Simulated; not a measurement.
InSb:
```
InSb
1.0
    0.00000     3.31752     3.31752
    3.31752     0.00000     3.31752
    3.31752     3.31752     0.00000
Sb In
1 1
Direct
  0.75000   0.75000   0.75000
  0.00000   0.00000   0.00000
```

Relaxed with PBE. Special points in fractions of this cell's reciprocal vectors: Γ (0.000, 0.000, 0.000); X (0.500, 0.000, 0.500); U (0.625, 0.250, 0.625); K (0.375, 0.375, 0.750); L (0.500, 0.500, 0.500); W (0.500, 0.250, 0.750).

Problem. List the band energies nearest the Fermi level at these points for PBE (plane waves, PAW).

Solution. In eV from the Fermi level; about four levels below and three above (degenerate sets whole), none deeper than 8.9 eV; points with the same levels are listed once.

```csv
k,below,above
Γ,-0.61 -0.02 -0.02 -0.02,2.96 2.96 2.96
X,-8.59 -5.63 -2.05 -2.05,1.35 1.46 7.74 7.74
U,-8.63 -5.51 -2.82 -1.73,1.64 3.58 6.01
L,-5.31 -0.92 -0.92,0.41 3.79 3.79
W,-8.56 -5.53 -2.59 -2.45,3.24 3.97 4.07
```

Space group F-43m (zinc blende). Symmetry was held in the PBE relaxation. The measured gap is 0.26 eV (E0, Γ; static lattice; as given in arXiv:2302.06325), which this level misses. The Fermi level of a semimetal is unsure by some 0.05 eV on such meshes. Scalar-relativistic: spin–orbit coupling is off unless named, which matters more the heavier the elements.

Potentials: the later of the program's two PAW sets.
